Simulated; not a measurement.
# C2H5NOS: single points with varied inputs, part 2 of 2

Gaussian basis; the settings change from run to run. The steps go on from the part before.

**9. B3LYP/cc-pVDZ**

This run has coordinates scaled by 1.12, finite nuclei, D3(BJ) with three-body dispersion, high accuracy.

in.yaml

```yaml
crystal:
  periodic: [false, false, false]
  atoms:
    - {symbol: C, position_ang: [0.653327, 0.346807, 1.322474]}
    - {symbol: N, position_ang: [-0.133141, -0.761662, 0.464089]}
    - {symbol: C, position_ang: [-0.532646, -0.523407, -0.862866]}
    - {symbol: O, position_ang: [-1.269519, -1.570674, -1.653673]}
    - {symbol: S, position_ang: [-0.297885, 1.068648, -2.013911]}
    - {symbol: H, position_ang: [1.736624, 0.638963, 0.819100]}
    - {symbol: H, position_ang: [0.874928, -0.092177, 2.439985]}
    - {symbol: H, position_ang: [0.000454, 1.380601, 1.454534]}
    - {symbol: H, position_ang: [-1.375345, -2.418065, -0.986118]}
    - {symbol: H, position_ang: [0.436166, 1.873847, -0.980478]}
basis:
  gaussian: {orbitals: cc-pVDZ, nuclear_model: gaussian}
hamiltonian: {xc: {name: B3LYP}, dispersion: d3bjatm}
accuracy: high
output: {forces: true}
```

Launch:

```sh
> dft run in.yaml --threads 4 --pin off --events-out ev --progress --plain --max-ram 10444MiB
```

What it wrote:

```text
Functional definition: B3LYP
  name "B3LYP"
  cite "Stephens, Devlin, Chabalowski & Frisch, J. Phys. Chem. 98, 11623 (1994) doi:10.1021/j100096a001"
  cite "Becke, Phys. Rev. A 38, 3098 (1988) doi:10.1103/PhysRevA.38.3098"
  cite "Lee, Yang & Parr, Phys. Rev. B 37, 785 (1988) doi:10.1103/PhysRevB.37.785"
  cite "Vosko, Wilk & Nusair, Can. J. Phys. 58, 1200 (1980) doi:10.1139/p80-159"
  parameter a0 = 0.2
  parameter ax = 0.72
  parameter ac = 0.81
  exchange = (1 - a0 - ax)*slater_x + ax*b88_x + a0*exact_x
  correlation = (1 - ac)*vwn_rpa_c + ac*lyp_c
2372 factors; integrals over basis functions are off by at most 7.3e-9 eV
mean field evaluation 1: about -16519.2622 eV, gradient 5.4e1 eV
mean field evaluation 2: about -16489.1002 eV, gradient 1.2e2 eV
mean field evaluation 4: about -16525.2010 eV, gradient 1.1e1 eV
mean field evaluation 8: about -16525.5951 eV, gradient 1.3e0 eV
mean field evaluation 16: about -16525.5997 eV, gradient 1.3e-4 eV
mean field -16525.59973077 eV, -607.3045886520 hartree, gradient 1.7e-8 eV, S^2 0.000000; 0 other end points of the search recorded, 0 dependent functions left out
the calculation of the forces begins
reference -16525.59977385 eV, -607.3045902352 hartree; 24, 24 occupied and 75, 75 virtual orbitals, 2372 factors
Total energy: -16525.94150730 eV, -607.3171487080 hartree
Atom 0 at     0.653327     0.346807     1.322474 Å, force     0.067042     0.443299    -0.320566 eV/Å
Atom 1 at    -0.133141    -0.761662     0.464089 Å, force    -0.701724     2.355587    -4.477090 eV/Å
Atom 2 at    -0.532646    -0.523407    -0.862866 Å, force     0.625455    -1.519271     3.351756 eV/Å
Atom 3 at    -1.269519    -1.570674    -1.653673 Å, force     1.740287     0.406836     4.183503 eV/Å
Atom 4 at    -0.297885     1.068648    -2.013911 Å, force     0.804983    -0.794813     2.995154 eV/Å
Atom 5 at     1.736624     0.638963     0.819100 Å, force    -2.602264    -0.750768     1.088792 eV/Å
Atom 6 at     0.874928    -0.092177     2.439985 Å, force    -0.694917     0.811855    -2.845520 eV/Å
Atom 7 at     0.000454     1.380601     1.454534 Å, force     1.469896    -2.488454    -0.400678 eV/Å
Atom 8 at    -1.375345    -2.418065    -0.986118 Å, force     0.562652     3.055933    -1.925064 eV/Å
Atom 9 at     0.436166     1.873847    -0.980478 Å, force    -1.271411    -1.520203    -1.650287 eV/Å
Dipole moment:     0.162272     0.137008     0.278000 e Å
```

Wall time 2 s (4 threads of Intel Xeon 6975P-C, shared host).

Largest force 5.107 eV/Å, dipole 1.68 D.

**10. B2GP-PLYP/def2-TZVPD**

This run has relativity set to scalar.

in.yaml

```yaml
crystal:
  periodic: [false, false, false]
  atoms:
    - {symbol: C, position_ang: [0.583328, 0.309649, 1.180780]}
    - {symbol: N, position_ang: [-0.118876, -0.680056, 0.414365]}
    - {symbol: C, position_ang: [-0.475577, -0.467328, -0.770416]}
    - {symbol: O, position_ang: [-1.133499, -1.402387, -1.476494]}
    - {symbol: S, position_ang: [-0.265969, 0.954150, -1.798135]}
    - {symbol: H, position_ang: [1.550557, 0.570503, 0.731339]}
    - {symbol: H, position_ang: [0.781186, -0.082301, 2.178558]}
    - {symbol: H, position_ang: [0.000406, 1.232680, 1.298691]}
    - {symbol: H, position_ang: [-1.227987, -2.158987, -0.880462]}
    - {symbol: H, position_ang: [0.389434, 1.673078, -0.875427]}
basis:
  gaussian: {orbitals: def2-TZVPD}
hamiltonian: {xc: {name: B2GP-PLYP}, pseudopotentials: {relativity: scalar}}
output: {forces: true}
```

Launched as before.

What it wrote:

```text
Functional definition: B2GP-PLYP
  name "B2GP-PLYP"
  cite "Karton, Tarnopolsky, Lamère, Schatz & Martin, J. Phys. Chem. A 112, 12868 (2008) doi:10.1021/jp801805p"
  cite "Becke, Phys. Rev. A 38, 3098 (1988) doi:10.1103/PhysRevA.38.3098"
  cite "Lee, Yang & Parr, Phys. Rev. B 37, 785 (1988) doi:10.1103/PhysRevB.37.785"
  parameter a = 0.65
  parameter c = 0.36
  exchange = (1 - a)*b88_x + a*exact_x
  correlation = (1 - c)*lyp_c + c*(mp2_os + mp2_ss)
1623 factors; integrals over basis functions are off by at most 1.0e-3 eV
mean field evaluation 1: about -16533.3369 eV, gradient 5.0e1 eV
mean field evaluation 2: about -16533.4359 eV, gradient 5.0e1 eV
mean field evaluation 4: about -16538.3419 eV, gradient 7.1e0 eV
mean field evaluation 8: about -16538.4615 eV, gradient 6.5e-1 eV
mean field evaluation 16: about -16538.4632 eV, gradient 9.5e-4 eV
mean field -16538.46322605 eV, -607.7773133844 hartree, gradient 3.3e-6 eV, S^2 0.000000; 0 other end points of the search recorded, 0 dependent functions left out
9 core orbitals not correlated: weight in the atoms' cores, before any rotation towards them, 1.000 or more for the frozen orbitals, at most 0.000 for the correlated occupied ones
reference -16538.46336427 eV, -607.7773184637 hartree; 15, 15 occupied and 218, 218 virtual orbitals, 1623 factors
second order -29.62448309 eV of doubles, -0.00000000 eV of singles
the calculation of the forces begins
Total energy: -16549.12817818 eV, -608.1692431461 hartree
Relativity: scalar
Atom 0 at     0.583328     0.309649     1.180780 Å, force     0.207625     0.272859     0.247342 eV/Å
Atom 1 at    -0.118876    -0.680056     0.414365 Å, force    -0.052634    -0.201126     0.091424 eV/Å
Atom 2 at    -0.475577    -0.467328    -0.770416 Å, force     0.072183     0.187223    -0.023050 eV/Å
Atom 3 at    -1.133499    -1.402387    -1.476494 Å, force    -0.125034    -0.152005    -0.161471 eV/Å
Atom 4 at    -0.265969     0.954150    -1.798135 Å, force     0.085257     0.137279     0.070299 eV/Å
Atom 5 at     1.550557     0.570503     0.731339 Å, force    -0.114863    -0.039293     0.041832 eV/Å
Atom 6 at     0.781186    -0.082301     2.178558 Å, force    -0.031744     0.031679    -0.125173 eV/Å
Atom 7 at     0.000406     1.232680     1.298691 Å, force     0.057222    -0.113885    -0.019750 eV/Å
Atom 8 at    -1.227987    -2.158987    -0.880462 Å, force    -0.019696    -0.059576     0.013834 eV/Å
Atom 9 at     0.389434     1.673078    -0.875427 Å, force    -0.078316    -0.063154    -0.135288 eV/Å
Dipole moment:     0.145965     0.153997     0.215844 e Å
```

Run time: 8 s. Hardware: 4 threads of Intel Xeon 6975P-C, shared host; peak memory 0.89 GiB.

Largest force 0.423 eV/Å, dipole 1.45 D.

**11. The runs in one table**

```tsv
level	charge	multiplicity	geometry	functions	energy (eV)	time
revPBE0/cc-pVTZ-DK	0	1	relaxed	224	-16558.888	1.8 s
HF/def2-mTZVPP	0	1	relaxed	138	-16477.819	2.1 s
HF/aug-pcseg-2	0	1	relaxed	349	-16478.164	3.6 s
wB97X/def2-TZVPP	0	1	shaken	236	-16557.627	3.7 s
r2SCAN0/pcseg-2	0	1	relaxed	224	-16525.510	1.6 s
MP2/aug-cc-pVTZ	0	1	scaled, point charge	349	-16495.025	17 s
revPBE0/STO-3G	0	1	relaxed	34	-16330.088	0.3 s
B3LYP/cc-pVDZ	0	1	scaled	99	-16525.942	2 s
B2GP-PLYP/def2-TZVPD	0	1	relaxed	242	-16549.128	8 s
```

**12. Outcome**

The summary covers parts 1 to 2.

| quantity | value |
| --- | --- |
| runs | 9 |
| quickest | revPBE0/STO-3G, 0.3 s |
| slowest | MP2/aug-cc-pVTZ, 17 s |
| spread of total energies, same state and geometry | 228.8 eV |
| dipole, same state and geometry | 1.08 to 1.53 D |

In words: MP2/aug-cc-pVTZ took 55 times as long as revPBE0/STO-3G. The jobs differ in tasks and options as well as level. The totals spread over 229 eV; they can't be compared across methods or bases. Some of these runs are scalar-relativistic and others not, which shifts the totals of all-electron atoms past neon by several eV an atom and more; core potentials, where a basis has them, take the core out of the total altogether. At the PBE0-D4/def2-TZVP geometry and in the same state, the sound runs without point charges leave forces up to 4.13 eV/Å (revPBE0/STO-3G), against 5.1 eV/Å where the atoms were moved. At that geometry and state the dipole changes by 42 % between the lowest and highest value.
